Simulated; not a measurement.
# SiNH4 (doublet): inputs that go wrong at distance N1–H4 along a hydrogen transfer = 1.104 Å

2 inputs are run for SiNH4 (doublet) as typed; the log has to tell whether the result can be used and what must change.

Computed with an electronic-structure code, Gaussian basis. Level: the settings change from run to run.

## 1. The system

The geometry derives from fragments relaxed apart (PBE0/def2-TZVP) and kept rigid, so it is no stationary point. A hydrogen atom is moved between rigid fragments.

6 atoms, charge 0, spin multiplicity 2.

Atoms are counted from 1 here; the program's logs count them from 0.

Bond lengths: N1–H2 1.012 Å, N1–H3 1.012 Å, N1–H4 1.104 Å, H4–Si5 1.668 Å, Si5–H6 1.532 Å. Angles: H2–N1–H3 107.1°, H2–N1–H4 107.1°, H3–N1–H4 107.1°, N1–H4–Si5 180.0°, H4–Si5–H6 105.0°.

Coordinates:

```xyz
6
H4NSi
N    -1.7683    0.0200   -0.0192
H    -2.0656    0.9878   -0.0192
H    -2.0656   -0.3823    0.8610
H    -0.6643    0.0200   -0.0192
Si    1.0037    0.0200   -0.0192
H     1.4002   -1.4595   -0.0192
```

## 2. Attempt 1

File in.yaml:

```yaml
crystal:
  periodic: [false, false, false]
  atoms:
    - {symbol: N, position_ang: [-1.768280, 0.019973, -0.019236]}
    - {symbol: H, position_ang: [-2.065560, 0.987807, -0.019236]}
    - {symbol: H, position_ang: [-2.065559, -0.382326, 0.861023]}
    - {symbol: H, position_ang: [-0.664280, 0.019973, -0.019236]}
    - {symbol: Si, position_ang: [1.003720, 0.019973, -0.019236]}
    - {symbol: H, position_ang: [1.400154, -1.459540, -0.019236]}
basis:
  gaussian: {orbitals: def2-SVP, point_charges: [{charge: -0.50, position_ang: [6.289, -0.465, 0.201]}]}
magnetization: {spin_polarized: false, initial_magnetization: 2}
hamiltonian: {xc: {name: B3LYP}}
correlation: {method: bccd_t, electrons: outside_noble_gas}
scf: {lower_state_search: light}
```

Command:

```console
> dft run in.yaml --threads 1 --pin off --events-out ev --progress --plain --max-ram 2393MiB
```

Standard output:

```text
Error: a molecule whose nuclei and cores have a total charge of 25 cannot have a net charge of 0 together with 2 unpaired electrons
```

Wall time 0.03 s (1 thread of Arm Neoverse V1, shared host).

Diagnosis: The run was refused. The number of unpaired electrons doesn't fit the electron count. Cure: make charge and initial_magnetization agree.

## 3. Attempt 2

File in.yaml:

```yaml
crystal:
  periodic: [false, false, false]
  atoms:
    - {symbol: N, position_ang: [-2.015560, 1.287807, 0.030764]}
    - {symbol: H, position_ang: [-2.065560, 0.987807, -0.019236]}
    - {symbol: H, position_ang: [-2.065559, -0.382326, 0.861023]}
    - {symbol: H, position_ang: [-0.664280, 0.019973, -0.019236]}
    - {symbol: Si, position_ang: [1.003720, 0.019973, -0.019236]}
    - {symbol: H, position_ang: [1.400154, -1.459540, -0.019236]}
basis:
  gaussian: {orbitals: cc-pVDZ}
magnetization: {spin_polarized: false, initial_magnetization: 1}
hamiltonian: {xc: {name: PBE}}
correlation: {method: bccd_t, electrons: outside_noble_gas, diis_vectors: 2}
scf: {lower_state_search: full}
```

The command is unchanged.

Standard output, cut to the lines that bear on the results:

```text
Functional definition: PBE
  name "PBE"
  cite "Perdew, Burke & Ernzerhof, Phys. Rev. Lett. 77, 3865 (1996) doi:10.1103/PhysRevLett.77.3865"
  parent pbe
[...]
493 factors; integrals over basis functions are off by at most 1.4e-3 eV
[...]
mean field -9321.93851239 eV, -342.5749216933 hartree, gradient 5.8e-6 eV, S^2 0.750000; 8 other end points of the search recorded, 0 dependent functions left out
[...]
unrestricted determinant -9303.70858302 eV, -341.9049841457 hartree, S^2 2.1701
6 core orbitals not correlated: weight in the atoms' cores, before any rotation towards them, 1.000 or more for the frozen orbitals, at most 0.000 for the correlated occupied ones
reference -9300.34763558 eV, -341.7814716055 hartree; 7, 6 occupied and 39, 40 virtual orbitals, 493 factors
second order -8.23015027 eV of doubles, -0.66159343 eV of singles
cycle   1  -9.19519027 eV  change   -3.2e-1 eV  update   1.4e-1
[...]
cycle  76  -10.42815776 eV  change    4.6e-6 eV  update   6.8e-6
perturbative correction -0.17671403 eV, -0.0064941207 hartree
WARN: these amplitudes may be one of several solutions (largest doubles amplitude 0.10, level shift 0.03 eV)
Total energy: -9310.95250737 eV, -342.1711934555 hartree
```

Run time: 17 s. Hardware: 1 thread of Arm Neoverse V1, shared host.

What is wrong: The run converged, which proves nothing about the input. One atom lies on top of another. The shortest distance is 0.31 Å, against 1.01 Å in the geometry of step 1. Its energy belongs to another geometry. Cure: restore its position.

## 4. How the runs ended

```tsv
attempt	level	ended	cause	time
1	BCCD(T)/def2-SVP	refused	the number of unpaired electrons doesn't fit the electron count	0.03 s
2	BCCD(T)/cc-pVDZ	converged	one atom lies on top of another	17 s
```

1 refused, 1 converged. The input that converges on a wrong geometry or spin is the dangerous one: no error points at it, so geometry and ⟨S²⟩ have to be checked.
